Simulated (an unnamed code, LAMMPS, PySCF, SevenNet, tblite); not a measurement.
**Ladder of methods for the cohesive energy of zinc-blende ZnSe**

Reference value: 2.67 eV/atom (measured, zero-point energy (9/8 kB θD) added and atomic spin-orbit splittings removed, spin-orbit-averaged atoms; as tabulated in Albrecht et al. (1997), arXiv:cond-mat/9706128).

### Question
What do Stillinger–Weber CdTeZnSeHgS0.sw, GFN2-xTB, SevenNet-0, LDA, BLYP, PBE, revPBE, PBE-D3(BJ), r²SCAN, B3LYP (VWN-RPA form), HSE06, Hartree–Fock give, and how far is each from the reference?

### Answer

| level (code) | value (eV/atom) | cell (Å³/atom) | error (eV/atom) |
|---|---|---|---|
| Stillinger–Weber CdTeZnSeHgS0.sw (LAMMPS) | 2.69 | 22.77 | +0.02 |
| GFN2-xTB (tblite) | 2.72 | 25.55 | +0.05 |
| SevenNet-0 | 2.67 | 23.65 | 0.00 |
| LDA (unnamed code) | 3.37 | 21.57 | +0.70 |
| BLYP (unnamed code) | 2.12 | 24.94 | -0.55 |
| PBE (PySCF) | 2.49 ± 0.04 | 23.84 | -0.18 |
| revPBE (unnamed code) | 2.26 | 24.23 | -0.41 |
| PBE-D3(BJ) (unnamed code) | 2.90 | 22.60 | +0.23 |
| r²SCAN (unnamed code) | 2.85 | 22.73 | +0.18 |
| B3LYP (VWN-RPA form) (unnamed code) | 2.27 | 24.16 | -0.40 |
| HSE06 (unnamed code) | 2.66 | 23.16 | -0.01 |
| Hartree–Fock (PySCF) | 1.87 ± 0.1 | 24.80 | -0.80 |

Leaving aside Stillinger–Weber CdTeZnSeHgS0.sw (doubt noted below), GFN2-xTB (doubt noted below), SevenNet-0 (doubt noted below): Of the ranked levels HSE06 (-0.01 eV/atom) comes nearest. Once the reference is moved by up to 0.04 eV/atom (a margin picked here for doubts on the reference and the settings) and values within 0.03 eV/atom count as equal, the farthest can be Hartree–Fock (-0.80 eV/atom) or LDA (+0.70 eV/atom). Within 0.5 eV/atom: PBE, revPBE, PBE-D3(BJ), r²SCAN, B3LYP (VWN-RPA form), HSE06.

Free atoms are spin-polarised, in the lowest state found; at levels without +SOC their spin–orbit coupling is left out.  A ± on a computed value is a rough bar: the spread of its extrapolation, a floor set from checks against published values, or a statistical error. Stillinger–Weber CdTeZnSeHgS0.sw: the potential file covers more elements than this solid holds. GFN2-xTB: the free atoms are run in the same model without spin. GFN2-xTB: the method was fitted mainly to molecules. GFN2-xTB: the run uses a supercell at the zone centre in place of a k mesh. SevenNet-0: free atoms can lie outside what these potentials were trained on. Each level is taken at its own relaxed cell. Cutoffs and k meshes differ between the levels. The unnamed code's density-functional and Hartree–Fock values are scalar-relativistic unless marked +SOC, with PAW data made under PBE.

Empirical potentials (Stillinger–Weber CdTeZnSeHgS0.sw) are fitted to chosen data: where that held the value shown, agreement is built in, and what lay outside the fit can be far off. Machine-learned potentials (SevenNet-0) are trained on DFT data: a solid inside that data is no test of them.

Differences are worked out from the printed values.

The unnamed code is a program for electronic structure.
